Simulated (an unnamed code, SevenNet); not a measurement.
1T (CdI2-type) PtSe2: properties by level of theory

Reference values: lattice constant a 3.727 Å (measured, temperature not stated, no zero-point or thermal correction; as tabulated in Björkman (2014), arXiv:1406.2436); lattice parameter c 5.074 Å (measured, temperature not stated, zero-point anharmonic expansion removed (computed with revB86b-DF2); no thermal correction; as tabulated in Björkman (2014), arXiv:1406.2436).

| level (code) | lattice parameter a (Å) | c axis length (Å) |
|---|---|---|
| SevenNet-0 | 3.760 | 5.602 |
| PBEsol+SOC (unnamed code) | 3.757 | 4.882 |
| PBE-D4 (unnamed code) | 3.773 | 4.823 |
| B3LYP (VWN-RPA form) (unnamed code) | 3.756 | 9.103 |
| HSE06 (unnamed code) | 3.695 | 6.560 |

Differences from the reference values (errors of the level alone only where the reference is corrected to a static lattice):

```tsv
level	lattice constant a (%)	lattice parameter c (%)
SevenNet-0	+0.89	+10.4
PBEsol+SOC	+0.80	-3.78
PBE-D4	+1.23	-4.95
B3LYP (VWN-RPA form)	+0.78	+79
HSE06	-0.86	+29
```

Nearest: lattice constant a, not ranked (reference at room or unstated temperature); lattice parameter c, not ranked (reference at room or unstated temperature). Values with a doubt, or to which a potential was fitted, aren't ranked.

Machine-learned potentials (SevenNet-0) are trained on DFT data: a solid inside that data is no test of them.

Caveats: the cell comes from a level without a dispersion term, which matters for the spacing of layers, chains or molecules (PBEsol+SOC, B3LYP (VWN-RPA form), HSE06); SevenNet-0 was trained on PBE and PBE+U data, which lack dispersion too. Without dispersion, B3LYP hardly binds the layers: its c axis marks where the relaxation stopped on a nearly flat energy curve, not a well-defined layer spacing. HSE06 binds them weakly, with a minimum at far too wide a spacing. The unnamed code's density-functional and Hartree–Fock values are scalar-relativistic unless marked +SOC, with PAW data made under PBE.

Differences are worked out from the printed values.

The unnamed code is a quantum-chemistry and plane-wave program.
